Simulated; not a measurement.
# BNH (doublet): correlated methods under varied settings at scale of all distances = 1.000

What do other methods and options give for BNH (doublet) at this geometry, and how long do they take?

Program: an electronic-structure code, Gaussian basis. Level of theory: the settings change from run to run. These are calculated values, not measurements.

18 further runs of the same task are left out: 1 for a mislabelled method, 2 for a known fault of the program, 10 that didn't finish, 5 set aside as unsound or not needed.

## 1. What is computed

The geometry derives from a PBE0/def2-TZVP stationary point (not a proven minimum). All distances are scaled together.

3 atoms, charge 0, spin multiplicity 2.

Atoms are counted from 1 here; the program's logs count them from 0.

Bond lengths: B1–N2 1.234 Å, N2–H3 0.993 Å. Angles: B1–N2–H3 180.0°.

Coordinates:

```
B     0.0000    0.0000    1.1532
N     0.0000    0.0000   -0.0803
H     0.0000    0.0000   -1.0729
```

## 2. CASSCF(1,3)/STO-3G

Input file in.yaml:

```yaml
crystal:
  periodic: [false, false, false]
  atoms:
    - {symbol: B, position_ang: [0.000000, 0.000000, 1.153245]}
    - {symbol: N, position_ang: [0.000000, 0.000000, -0.080303]}
    - {symbol: H, position_ang: [0.000000, 0.000000, -1.072942]}
basis:
  gaussian: {orbitals: STO-3G}
magnetization: {spin_polarized: false, initial_magnetization: 1}
correlation: {active_space: {window: {electrons: 1, orbitals: 3}, states: [{multiplicity: 2, weights: [1, 0.5, 1]}], root: 2}}
output: {forces: true}
```

The run is started by

```
dft run in.yaml --threads 1 --pin off --events-out ev --progress --plain --max-ram 2393MiB
```

The log of the run:

```text
Functional definition: HF
  name "HF"
  cite "Fock, Z. Phys. 61, 126 (1930) doi:10.1007/BF01340294"
  parent pbe
  exchange = exact_x
  correlation = 0
167 factors; integrals over basis functions are off by at most 2.1e-8 eV
mean field evaluation 1: about -2136.3677 eV, gradient 2.1e1 eV
mean field evaluation 2: about -2136.3806 eV, gradient 2.1e1 eV
mean field evaluation 4: about -2138.5241 eV, gradient 1.8e0 eV
mean field evaluation 8: about -2138.5480 eV, gradient 3.1e-2 eV
mean field evaluation 16: about -2135.6471 eV, gradient 2.2e-4 eV
mean field -2138.54796730 eV, -78.5901882382 hartree, gradient 1.5e-6 eV, S^2 0.750000; 2 other end points of the search recorded, 0 dependent functions left out
reference -2138.54796730 eV, -78.5901882382 hartree; 7, 6 occupied and 4, 5 virtual orbitals, 167 factors
state -2138.32239813 eV, -78.5818987243 hartree
state -2129.04243388 eV, -78.2408663284 hartree
state -2129.04243388 eV, -78.2408663284 hartree
an earlier search ended where averaged states of different weights were degenerate, so these states were given the mean of their weights and the orbitals were optimised with it
the calculation of the forces begins
Total energy: -2129.04243388 eV, -78.2408663284 hartree
Atom 0 at     0.000000     0.000000     1.153245 Å, force     0.000000     0.000000     3.688293 eV/Å
Atom 1 at     0.000000     0.000000    -0.080303 Å, force    -0.000000    -0.000000    -3.040207 eV/Å
Atom 2 at     0.000000     0.000000    -1.072942 Å, force    -0.000000     0.000000    -0.648086 eV/Å
Dipole moment:    -0.000000    -0.000000     0.486734 e Å
```

It took 0.12 s on 1 thread of Arm Neoverse V2, shared host.

From the report: 3 determinants; active occupations (of the averaged states) 0.40, 0.30, 0.30.

## 3. CCSD(T) on UHF/6-31++G**

Input file in.yaml:

```yaml
crystal:
  periodic: [false, false, false]
  atoms:
    - {symbol: B, position_ang: [0.000000, 0.000000, 1.153245]}
    - {symbol: N, position_ang: [0.000000, 0.000000, -0.080303]}
    - {symbol: H, position_ang: [0.000000, 0.000000, -1.072942]}
basis:
  gaussian: {orbitals: "6-31++G**"}
magnetization: {spin_polarized: true, initial_magnetization: 1}
correlation: {method: ccsd_t, electrons: outside_noble_gas}
scf: {lower_state_search: off}
```

Same command.

The log of the run:

```text
Functional definition: HF
  name "HF"
  cite "Fock, Z. Phys. 61, 126 (1930) doi:10.1007/BF01340294"
  parent pbe
  exchange = exact_x
  correlation = 0
these checks for a lower state are left out or cut short: stability, starts, cluster_reference, orbital_swaps, neighbouring_geometries, increment
396 factors; integrals over basis functions are off by at most 1.3e-3 eV
mean field evaluation 1: about -2163.0195 eV, gradient 3.0e1 eV
mean field evaluation 2: about -2163.0218 eV, gradient 3.0e1 eV
mean field evaluation 4: about -2167.3800 eV, gradient 3.0e0 eV
mean field evaluation 8: about -2167.5810 eV, gradient 3.3e-1 eV
mean field -2167.58908037 eV, -79.6574294589 hartree, gradient 1.2e-6 eV, S^2 0.832935; 0 other end points of the search recorded, 0 dependent functions left out
2 core orbitals not correlated: weight in the atoms' cores, before any rotation towards them, 1.000 or more for the frozen orbitals, at most 0.000 for the correlated occupied ones
reference -2167.58908037 eV, -79.6574294589 hartree; 5, 4 occupied and 37, 38 virtual orbitals, 396 factors
second order -6.04420655 eV of doubles, -0.00000000 eV of singles
cycle   1  -6.09261007 eV  change   -4.8e-2 eV  update   7.2e-2
cycle   2  -6.30090313 eV  change   -2.1e-1 eV  update   2.9e-2
cycle   3  -6.39015029 eV  change   -8.9e-2 eV  update   2.0e-2
cycle   4  -6.39596219 eV  change   -5.8e-3 eV  update   8.9e-3
cycle   5  -6.40230813 eV  change   -6.3e-3 eV  update   4.2e-3
cycle   6  -6.40360683 eV  change   -1.3e-3 eV  update   1.5e-3
cycle   7  -6.40393469 eV  change   -3.3e-4 eV  update   4.6e-4
cycle   8  -6.40405476 eV  change   -1.2e-4 eV  update   2.3e-4
cycle   9  -6.40404687 eV  change    7.9e-6 eV  update   9.7e-5
cycle  10  -6.40408743 eV  change   -4.1e-5 eV  update   2.5e-5
cycle  11  -6.40409373 eV  change   -6.3e-6 eV  update   6.6e-6
perturbative correction -0.25087037 eV, -0.0092193159 hartree
Total energy: -2174.24404446 eV, -79.9019948785 hartree
Checks for a lower state left out: stability, starts, cluster_reference, orbital_swaps, neighbouring_geometries, increment
```

Wall time 0.6 s (1 thread of Arm Neoverse V2, shared host).

From the report: ⟨S²⟩ of the determinant 0.833 (pure doublet: 0.75); correlation -6.6550 eV; T1 0.028; largest double amplitude 0.05.

## 4. NEVPT4(SD)(3,3)/STO-3G

Input file in.yaml:

```yaml
crystal:
  periodic: [false, false, false]
  atoms:
    - {symbol: B, position_ang: [0.000000, 0.000000, 1.153245]}
    - {symbol: N, position_ang: [0.000000, 0.000000, -0.080303]}
    - {symbol: H, position_ang: [0.000000, 0.000000, -1.072942]}
basis:
  gaussian: {orbitals: STO-3G}
magnetization: {spin_polarized: false, initial_magnetization: 1}
correlation: {method: fic_nevpt4_sd, electrons: valence, active_space: {window: {electrons: 3, orbitals: 3}}}
```

The command is unchanged.

The log of the run:

```text
Functional definition: HF
  name "HF"
  cite "Fock, Z. Phys. 61, 126 (1930) doi:10.1007/BF01340294"
  parent pbe
  exchange = exact_x
  correlation = 0
143 factors; integrals over basis functions are off by at most 8.1e-5 eV
mean field evaluation 1: about -2136.3677 eV, gradient 2.1e1 eV
mean field evaluation 2: about -2136.3805 eV, gradient 2.1e1 eV
mean field evaluation 4: about -2138.5240 eV, gradient 1.8e0 eV
mean field evaluation 8: about -2138.5479 eV, gradient 3.1e-2 eV
mean field evaluation 16: about -2135.6470 eV, gradient 2.2e-4 eV
mean field -2138.54789084 eV, -78.5901854284 hartree, gradient 1.5e-6 eV, S^2 0.750000; 2 other end points of the search recorded, 0 dependent functions left out
reference -2138.54789084 eV, -78.5901854284 hartree; 7, 6 occupied and 4, 5 virtual orbitals, 143 factors
state -2139.30424068 eV, -78.6179807725 hartree
state -2139.30424068 eV, -78.6179807725 hartree; corrected -2142.04745852 eV, -78.7187921687 hartree
Total energy: -2142.04745852 eV, -78.7187921687 hartree
```

Run time: 0.3 s. Hardware: 1 thread of Arm Neoverse V2, shared host.

From the report: 5 determinants; active occupations 1.93, 1.00, 0.07.

## 5. MP2 on UHF/6-31G

Input file in.yaml:

```yaml
crystal:
  periodic: [false, false, false]
  atoms:
    - {symbol: B, position_ang: [0.000000, 0.000000, 1.153245]}
    - {symbol: N, position_ang: [0.000000, 0.000000, -0.080303]}
    - {symbol: H, position_ang: [0.000000, 0.000000, -1.072942]}
basis:
  gaussian: {orbitals: 6-31G}
magnetization: {spin_polarized: true, initial_magnetization: 1}
hamiltonian: {pseudopotentials: {relativity: none}}
correlation: {method: mp2, electrons: outside_noble_gas}
```

Same command.

The log of the run:

```text
Functional definition: HF
  name "HF"
  cite "Fock, Z. Phys. 61, 126 (1930) doi:10.1007/BF01340294"
  parent pbe
  exchange = exact_x
  correlation = 0
290 factors; integrals over basis functions are off by at most 1.8e-4 eV
mean field evaluation 1: about -2163.0919 eV, gradient 2.5e1 eV
mean field evaluation 2: about -2163.0953 eV, gradient 2.5e1 eV
mean field evaluation 4: about -2166.4284 eV, gradient 2.7e0 eV
mean field evaluation 8: about -2166.6613 eV, gradient 2.4e-1 eV
mean field evaluation 16: about -2164.1220 eV, gradient 1.7e-1 eV
mean field evaluation 32: about -2164.1221 eV, gradient 3.4e-6 eV
mean field -2166.66375140 eV, -79.6234242464 hartree, gradient 9.1e-6 eV, S^2 0.871259; 5 other end points of the search recorded, 0 dependent functions left out
2 core orbitals not correlated: weight in the atoms' cores, before any rotation towards them, 1.000 or more for the frozen orbitals, at most 0.000 for the correlated occupied ones
reference -2166.66375140 eV, -79.6234242464 hartree; 5, 4 occupied and 13, 14 virtual orbitals, 290 factors
second order -4.03901072 eV of doubles, -0.00000000 eV of singles
Total energy: -2170.70276211 eV, -79.7718551525 hartree
```

It took 0.15 s on 1 thread of Arm Neoverse V2, shared host.

From the report: ⟨S²⟩ of the determinant 0.871 (pure doublet: 0.75).

## 6. BCCD on ROHF/def2-SVP

Input file in.yaml:

```yaml
crystal:
  periodic: [false, false, false]
  atoms:
    - {symbol: B, position_ang: [0.000000, 0.000000, 1.153245]}
    - {symbol: N, position_ang: [0.000000, 0.000000, -0.080303]}
    - {symbol: H, position_ang: [0.000000, 0.000000, -1.072942]}
basis:
  gaussian: {orbitals: def2-SVP}
magnetization: {spin_polarized: false, initial_magnetization: 1}
correlation: {method: bccd, electrons: outside_noble_gas}
accuracy: high
```

Launched as before.

The log of the run:

```text
Functional definition: HF
  name "HF"
  cite "Fock, Z. Phys. 61, 126 (1930) doi:10.1007/BF01340294"
  parent pbe
  exchange = exact_x
  correlation = 0
657 factors; integrals over basis functions are off by at most 3.3e-9 eV
mean field evaluation 1: about -2162.1903 eV, gradient 3.4e1 eV
mean field evaluation 2: about -2162.1911 eV, gradient 3.4e1 eV
mean field evaluation 4: about -2165.6048 eV, gradient 2.5e0 eV
mean field evaluation 8: about -2165.6478 eV, gradient 1.0e-4 eV
mean field evaluation 16: about -2165.6032 eV, gradient 2.5e0 eV
mean field evaluation 32: about -2163.3271 eV, gradient 4.9e-1 eV
mean field -2165.64783205 eV, -79.5860898989 hartree, gradient 1.2e-8 eV, S^2 0.750000; 4 other end points of the search recorded, 0 dependent functions left out
mean field evaluation 64: about -2162.1389 eV, gradient 2.5e1 eV
mean field evaluation 96: about -2163.4243 eV, gradient 1.8e-4 eV
determinant -2165.64783205 eV, -79.5860898989 hartree, with singles and doubles -2172.11478143 eV, -79.8237459052 hartree
determinant -2163.32908045 eV, -79.5008773494 hartree, with singles and doubles -2169.28141947 eV, -79.7196217739 hartree
2 core orbitals not correlated: weight in the atoms' cores, before any rotation towards them, 1.000 or more for the frozen orbitals, at most 0.000 for the correlated occupied ones
reference -2165.64783205 eV, -79.5860898989 hartree; 5, 4 occupied and 26, 27 virtual orbitals, 657 factors
second order -6.09411629 eV of doubles, -0.02797486 eV of singles
cycle   1  -6.43797686 eV  change    2.9e-2 eV  update   1.7e-2
cycle   2  -6.44476843 eV  change   -6.8e-3 eV  update   6.6e-3
cycle   3  -6.44710979 eV  change   -2.3e-3 eV  update   3.0e-3
cycle   4  -6.44433685 eV  change    2.8e-3 eV  update   1.5e-3
cycle   5  -6.44512581 eV  change   -7.9e-4 eV  update   7.1e-4
cycle   6  -6.44485066 eV  change    2.8e-4 eV  update   2.2e-4
cycle   7  -6.44483631 eV  change    1.4e-5 eV  update   9.1e-5
cycle   8  -6.44479774 eV  change    3.9e-5 eV  update   4.6e-5
cycle   9  -6.44476202 eV  change    3.6e-5 eV  update   2.0e-5
cycle  10  -6.44475156 eV  change    1.0e-5 eV  update   6.5e-6
cycle  11  -6.44474725 eV  change    4.3e-6 eV  update   2.0e-6
cycle  12  -6.44474575 eV  change    1.5e-6 eV  update   6.3e-7
cycle  13  -6.44474557 eV  change    1.8e-7 eV  update   1.5e-7
cycle  14  -6.44474555 eV  change    2.0e-8 eV  update   6.1e-8
cycle  15  -6.44474546 eV  change    8.6e-8 eV  update   3.4e-8
cycle  16  -6.44474482 eV  change    6.4e-7 eV  update   9.1e-8
cycle  17  -6.44474480 eV  change    1.3e-8 eV  update   3.6e-8
cycle  18  -6.44474478 eV  change    2.7e-8 eV  update   1.3e-8
cycle  19  -6.44474478 eV  change   -3.9e-9 eV  update   6.2e-9
cycle  20  -6.44474479 eV  change   -5.2e-9 eV  update   2.6e-9
cycle  21  -6.44474478 eV  change    1.6e-9 eV  update   1.2e-9
cycle  22  -6.44474478 eV  change   4.4e-11 eV  update  5.3e-10
Total energy: -2172.09257683 eV, -79.8229299013 hartree
```

Run time: 1.3 s. Hardware: 1 thread of Arm Neoverse V2, shared host.

From the report: correlation -6.4447 eV; largest double amplitude 0.07.

## 7. MRCISD+Q(7,4)/6-31G

Edit in.yaml of step 6 so:

```diff
@@ -7,5 +7,4 @@
 basis:
-  gaussian: {orbitals: def2-SVP}
+  gaussian: {orbitals: 6-31G}
 magnetization: {spin_polarized: false, initial_magnetization: 1}
-correlation: {method: bccd, electrons: outside_noble_gas}
-accuracy: high
+correlation: {method: fic_mrcisd_q, electrons: valence, active_space: {window: {electrons: 7, orbitals: 4}, states: [{multiplicity: 2, weights: [1, 1]}]}}
```

Launched as before.

The log of the run:

```text
Functional definition: HF
  name "HF"
  cite "Fock, Z. Phys. 61, 126 (1930) doi:10.1007/BF01340294"
  parent pbe
  exchange = exact_x
  correlation = 0
452 factors; integrals over basis functions are off by at most 1.1e-7 eV
mean field evaluation 1: about -2163.1467 eV, gradient 3.3e1 eV
mean field evaluation 2: about -2163.1500 eV, gradient 3.3e1 eV
mean field evaluation 4: about -2166.4553 eV, gradient 2.3e0 eV
mean field evaluation 8: about -2166.4929 eV, gradient 5.8e-5 eV
mean field evaluation 16: about -2164.0730 eV, gradient 1.6e-4 eV
mean field -2166.49285527 eV, -79.6171439297 hartree, gradient 1.4e-6 eV, S^2 0.750000; 4 other end points of the search recorded, 0 dependent functions left out
reference -2166.49285527 eV, -79.6171439297 hartree; 7, 6 occupied and 13, 14 virtual orbitals, 452 factors
state -2165.84439044 eV, -79.5933132867 hartree
state -2163.30932107 eV, -79.5001512056 hartree
contracted CI cycle   1: correlation 0.00000000 eV, 0.0000000000 hartree, residual 1.81e1 eV
contracted CI cycle   2: correlation -4.44595580 eV, -0.1633858620 hartree, residual 4.29e0 eV
contracted CI cycle   3: correlation -4.80902534 eV, -0.1767284215 hartree, residual 1.29e0 eV
contracted CI cycle   4: correlation -4.84940389 eV, -0.1782123059 hartree, residual 4.34e-1 eV
contracted CI cycle   5: correlation -4.85356017 eV, -0.1783650462 hartree, residual 1.45e-1 eV
contracted CI cycle   6: correlation -4.85402109 eV, -0.1783819851 hartree, residual 4.95e-2 eV
contracted CI cycle   7: correlation -4.85406760 eV, -0.1783836940 hartree, residual 1.46e-2 eV
contracted CI cycle   8: correlation -4.85407182 eV, -0.1783838492 hartree, residual 3.94e-3 eV
contracted CI cycle   9: correlation -4.85407213 eV, -0.1783838604 hartree, residual 1.03e-3 eV
contracted CI cycle  10: correlation -4.85407215 eV, -0.1783838613 hartree, residual 3.11e-4 eV
state -2165.84439044 eV, -79.5933132867 hartree; corrected -2171.28785674 eV, -79.7933569835 hartree
contracted CI cycle   1: correlation 0.00000000 eV, 0.0000000000 hartree, residual 1.67e1 eV
contracted CI cycle   2: correlation -3.76552980 eV, -0.1383806677 hartree, residual 4.25e0 eV
contracted CI cycle   3: correlation -4.17545307 eV, -0.1534450702 hartree, residual 1.54e0 eV
contracted CI cycle   4: correlation -4.23178258 eV, -0.1555151414 hartree, residual 5.35e-1 eV
contracted CI cycle   5: correlation -4.23762887 eV, -0.1557299886 hartree, residual 1.61e-1 eV
contracted CI cycle   6: correlation -4.23812492 eV, -0.1557482181 hartree, residual 4.51e-2 eV
contracted CI cycle   7: correlation -4.23816635 eV, -0.1557497406 hartree, residual 1.50e-2 eV
contracted CI cycle   8: correlation -4.23817141 eV, -0.1557499266 hartree, residual 4.97e-3 eV
contracted CI cycle   9: correlation -4.23817198 eV, -0.1557499476 hartree, residual 1.72e-3 eV
contracted CI cycle  10: correlation -4.23817205 eV, -0.1557499500 hartree, residual 5.41e-4 eV
state -2163.30932107 eV, -79.5001512056 hartree; corrected -2167.98987971 eV, -79.6721585631 hartree
state -2164.04890276 eV, -79.5273303313 hartree
state -2164.04890276 eV, -79.5273303312 hartree
contracted CI cycle   1: correlation 0.00000000 eV, 0.0000000000 hartree, residual 1.56e1 eV
contracted CI cycle   2: correlation -3.38442553 eV, -0.1243753443 hartree, residual 3.04e0 eV
contracted CI cycle   3: correlation -3.60711498 eV, -0.1325590306 hartree, residual 1.07e0 eV
contracted CI cycle   4: correlation -3.63523473 eV, -0.1335924124 hartree, residual 4.19e-1 eV
contracted CI cycle   5: correlation -3.63923636 eV, -0.1337394693 hartree, residual 1.45e-1 eV
contracted CI cycle   6: correlation -3.63970796 eV, -0.1337568006 hartree, residual 4.23e-2 eV
contracted CI cycle   7: correlation -3.63975114 eV, -0.1337583872 hartree, residual 1.43e-2 eV
contracted CI cycle   8: correlation -3.63975592 eV, -0.1337585629 hartree, residual 4.79e-3 eV
contracted CI cycle   9: correlation -3.63975643 eV, -0.1337585819 hartree, residual 1.44e-3 eV
contracted CI cycle   1: correlation 0.00000000 eV, 0.0000000000 hartree, residual 1.56e1 eV
contracted CI cycle   2: correlation -3.38442553 eV, -0.1243753443 hartree, residual 3.04e0 eV
contracted CI cycle   3: correlation -3.60711498 eV, -0.1325590306 hartree, residual 1.07e0 eV
contracted CI cycle   4: correlation -3.63523474 eV, -0.1335924125 hartree, residual 4.19e-1 eV
contracted CI cycle   5: correlation -3.63923636 eV, -0.1337394693 hartree, residual 1.45e-1 eV
contracted CI cycle   6: correlation -3.63970796 eV, -0.1337568006 hartree, residual 4.23e-2 eV
contracted CI cycle   7: correlation -3.63975114 eV, -0.1337583873 hartree, residual 1.43e-2 eV
contracted CI cycle   8: correlation -3.63975592 eV, -0.1337585629 hartree, residual 4.79e-3 eV
contracted CI cycle   9: correlation -3.63975644 eV, -0.1337585819 hartree, residual 1.44e-3 eV
state -2164.04890276 eV, -79.5273303313 hartree; corrected -2167.99939573 eV, -79.6725082702 hartree
state -2164.04890276 eV, -79.5273303312 hartree; corrected -2167.99939573 eV, -79.6725082702 hartree
state -2165.84439044 eV, -79.5933132867 hartree; corrected -2171.28785674 eV, -79.7933569835 hartree
state -2163.30932107 eV, -79.5001512056 hartree; corrected -2167.98987971 eV, -79.6721585631 hartree
WARN: 2 active orbitals are nearly empty or full. The corrections depend on them more than the energy does, and are more stable in an active space without them
Total energy: -2169.63886823 eV, -79.7327577733 hartree
```

It took 0.63 s on 1 thread of Arm Neoverse V2, shared host.

From the report: 2 determinants; active occupations (of the averaged states) 2.00, 2.00, 1.50, 1.50. The report marks this result as in doubt.

## 8. NEVPT4(SD)(1,7)/6-31G

Edit in.yaml of step 7 so:

```diff
@@ -9,2 +9,2 @@
 magnetization: {spin_polarized: false, initial_magnetization: 1}
-correlation: {method: fic_mrcisd_q, electrons: valence, active_space: {window: {electrons: 7, orbitals: 4}, states: [{multiplicity: 2, weights: [1, 1]}]}}
+correlation: {method: fic_nevpt4_sd, electrons: outside_noble_gas, active_space: {window: {electrons: 1, orbitals: 7}}}
```

Launched as before.

The log of the run:

```text
Functional definition: HF
  name "HF"
  cite "Fock, Z. Phys. 61, 126 (1930) doi:10.1007/BF01340294"
  parent pbe
  exchange = exact_x
  correlation = 0
290 factors; integrals over basis functions are off by at most 1.8e-4 eV
mean field evaluation 1: about -2163.1467 eV, gradient 3.3e1 eV
mean field evaluation 2: about -2163.1499 eV, gradient 3.3e1 eV
mean field evaluation 4: about -2166.4552 eV, gradient 2.3e0 eV
mean field evaluation 8: about -2166.4928 eV, gradient 5.8e-5 eV
mean field evaluation 16: about -2164.0730 eV, gradient 1.6e-4 eV
mean field -2166.49280278 eV, -79.6171420007 hartree, gradient 1.4e-6 eV, S^2 0.750000; 4 other end points of the search recorded, 0 dependent functions left out
reference -2166.49280278 eV, -79.6171420007 hartree; 7, 6 occupied and 13, 14 virtual orbitals, 290 factors
state -2166.49280278 eV, -79.6171420007 hartree
state -2166.49280278 eV, -79.6171420007 hartree; corrected -2170.98428968 eV, -79.7822010997 hartree
state -2164.07299400 eV, -79.5282156681 hartree
state -2164.07299400 eV, -79.5282156681 hartree; corrected -2167.74130829 eV, -79.6630237318 hartree
state -2166.49280278 eV, -79.6171420007 hartree; corrected -2170.98428968 eV, -79.7822010997 hartree
WARN: 6 active orbitals are nearly empty or full. The corrections depend on them more than the energy does, and are more stable in an active space without them
Total energy: -2170.98428968 eV, -79.7822010997 hartree
```

It took 1.3 s on 1 thread of Arm Neoverse V2, shared host.

From the report: 4 determinants; active occupations 1.00, 0.00, 0.00, 0.00, 0.00, 0.00, 0.00. The report marks this result as in doubt.

(Continued in part 2 of 2.)
